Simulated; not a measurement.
**Na: computed property card**

Na:
```xyz
1
Lattice="-2.0857 2.0857 2.0857 2.0857 -2.0857 2.0857 2.0857 2.0857 -2.0857" Properties=species:S:1:pos:R:3 pbc="T T T"
Na     0.0000     0.0000     0.0000
```

Space group Im-3m (No. 229), bcc (W type); conventional cell a = 4.1713 Å, b = 4.1713 Å, c = 4.1713 Å, α = 90.00°, β = 90.00°, γ = 90.00°.

Method: plane-wave PAW PBEsol. The cell and atoms are relaxed at this level. Other levels are named where they apply.

### Cell and energy

| Quantity | Result |
|---|---|
| Volume per atom | 36.29 Å³ |
| Density | 1.05 g/cm³ |

### Electronic structure

| Item | Result |
|---|---|
| Electronic character | metallic (no gap) |
| Density of states at the Fermi level | 0.47 states/eV per atom (mean over ±0.08 eV) |

### Mechanics

| Property | Value |
|---|---|
| Bulk modulus (Birch–Murnaghan fit) | 7.9 GPa |
| Pressure derivative B′ | 3.7 |
| Elastic constants (relaxed ions, GPa) | C11 = 8.8, C12 = 7.4, C44 = 6.4 |
| Mechanical stability | stable (all eigenvalues of C positive) |
| Hill bulk and shear moduli | 7.9 and 2.8 GPa |
| Young's modulus | 7.6 GPa |
| Poisson's ratio | 0.34 |
| Debye temperature from the elastic constants | 165 K |

### Phonons

| Quantity | Value |
|---|---|
| Dynamical stability on the path | stable (no imaginary branch) |
| Zero-point energy | 16.3 meV/atom |
| Vibrational entropy at 300 K | 48.8 J/(K·mol of atoms) |

Measured values beside these (the calculation is for a static lattice, so differences also hold thermal and zero-point effects unless the basis says static lattice):

| quantity | measured | PBEsol | basis and source |
|---|---|---|---|
| a (Å) | 4.214 | 4.171 | static lattice; 0 K; static lattice: zero-point anharmonic expansion removed; as given in Daniel Mejia-Rodriguez, S. B. Trickey, Physical review. B. (2018), arXiv:1807.09216 |
| B₀ (GPa) | 7.9 | 7.9 | static lattice; 0 K; 0 K value with the zero-point phonon effect removed; as given in Daniel Mejia-Rodriguez, S. B. Trickey, Physical review. B. (2018), arXiv:1807.09216 |
| C11 (GPa) | 8.2 | 8.8 | temperature not stated; as given in arXiv:1601.06701 |
| C12 (GPa) | 6.7 | 7.4 | temperature not stated; as given in arXiv:1601.06701 |
| C44 (GPa) | 5.5 | 6.4 | temperature not stated; as given in arXiv:1601.06701 |

The PBEsol relaxation kept the symmetry of its start. As this level gives no gap, shear constants depend on the k-mesh and smearing (Fermi–Dirac, 0.1 eV here). As this level gives no gap, phonon frequencies hold no LO–TO term and depend on the k-mesh and smearing (Fermi–Dirac, 0.1 eV here).

Potentials: the earlier of the program's two PAW sets. The files were generated under PBE; for other functionals the program regenerates the frozen cores, and for LDA and PBEsol the local potential too.
